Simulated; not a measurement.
# SiC: computed property card

SiC:
```
CELL_PARAMETERS angstrom
      3.09412     0.00000     0.00000
     -1.54706     2.67959     0.00000
      0.00000     0.00000    10.12915
ATOMIC_POSITIONS crystal
  Si 0.66667 0.33333 0.93784
  Si 0.33333 0.66667 0.43784
  Si 0.00000 0.00000 0.68790
  Si 0.00000 0.00000 0.18790
  C  0.66667 0.33333 0.74980
  C  0.33333 0.66667 0.24980
  C  0.00000 0.00000 0.50044
  C  0.00000 0.00000 0.00044
```

Space group P6_3mc (No. 186), 4H polytype; conventional cell a = 3.0941 Å, b = 3.0941 Å, c = 10.1292 Å, α = 90.00°, β = 90.00°, γ = 120.00°.

Method: DFT-PBE with PAW potentials. Structure relaxed to zero pressure with the same functional. Other levels are named where they apply.

Cell and energy:

```json
{
 "volume_per_atom": "10.50 Å³",
 "density": "3.17 g/cm³",
 "Formation energy from the elements (no fitted shifts)": "-0.20 eV/atom"
}
```

Electronic structure:

```json
{
 "band_gap": "2.22 eV (indirect)",
 "valence_band_maximum": "at Γ",
 "conduction_band_minimum": "at M (3 equivalent valleys)",
 "smallest_direct_gap_on_the_standard_path": "3.34 eV",
 "electron_effective_mass": "0.28, 0.31, 0.57 mₑ (principal values)",
 "Hole effective mass, band 1 of 2 at the edge": "3.4 along x, 1.6 along z (mₑ)",
 "Hole effective mass, band 2 of 2 at the edge": "0.30 along x, 1.6 along z (mₑ)"
}
```

Mechanics:

```json
{
 "Bulk modulus (Birch–Murnaghan fit)": "213 GPa",
 "Pressure derivative B′": "3.9"
}
```

Measured values beside these (the calculation is for a static lattice, so differences also hold thermal and zero-point effects unless the basis says static lattice):

| quantity | measured | PBE | basis and source |
|---|---|---|---|
| gap (eV) | 3.26 | 2.22 | temperature not stated; as given in Daiki Deguchi, Kazunori Sato, Hiori Kino et al., Japanese Journal of Applied Physics (2016), arXiv:1512.06930 |

The cell was relaxed with PBE under the symmetry of its start. The references are the lowest solids computed at this level, not always the standard phases.

Potentials: the earlier of the program's two PAW sets.
